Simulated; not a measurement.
# Equilibrium lattice constant a of some phosphides, arsenides and antimonides, all zinc-blende

Method: PBEsol-D3(BJ) (plane waves, PAW). References are measured values corrected to a static lattice. The table is a random draw of 6 from 7 solids with such references.

Values in Å.

| solid | reference | PBEsol-D3(BJ) | error (%) |
|---|---|---|---|
| zinc-blende GaP | 5.439 | 5.391 | -0.88 |
| zinc-blende GaAs | 5.64 | 5.603 | -0.66 |
| zinc-blende AlP | 5.451 | 5.427 | -0.44 |
| zinc-blende InSb | 6.468 | 6.443 | -0.39 |
| zinc-blende BP | 4.525 | 4.488 | -0.82 |
| zinc-blende InP | 5.858 | 5.824 | -0.58 |

Over these 6 solids the mean error is -0.63 %, the mean absolute error 0.63 % (median 0.62 %), and the worst case zinc-blende GaP at -0.88 %; the value is below the reference in 6 of 6 cases. Over all 7, from unrounded values, the mean error is -0.59 % and the mean absolute error 0.59 % (median 0.58 %). Caveats on values not shown: the gap of the solid is closed in this run (1).

All these references are brought to a static lattice.

Spin–orbit coupling is left out, also for the solids with elements from indium on (zinc-blende InSb, zinc-blende InP); its size isn't shown.

Differences are worked out from the printed values.

Caveats: the gap of the solid is closed in this run (zinc-blende InSb). The program's density-functional and Hartree–Fock values are scalar-relativistic unless marked +SOC, with PAW data made under PBE.

Not in this set, of the phosphides, arsenides and antimonides with a reference value in our tables and a result at some level: 15 for a reference at room or unstated temperature; 1 for no value at PBEsol-D3(BJ) (not run, a failed fit, an unstable or unbound cell, or a value held back for tests). These can be a level's best or worst cases. At least 3 more with a reference value are held back for tests. Solids without a released value at any level aren't counted. Layered and molecular crystals are counted apart.

References as tabulated in Mejia-Rodriguez and Trickey (2018), arXiv:1807.09216.
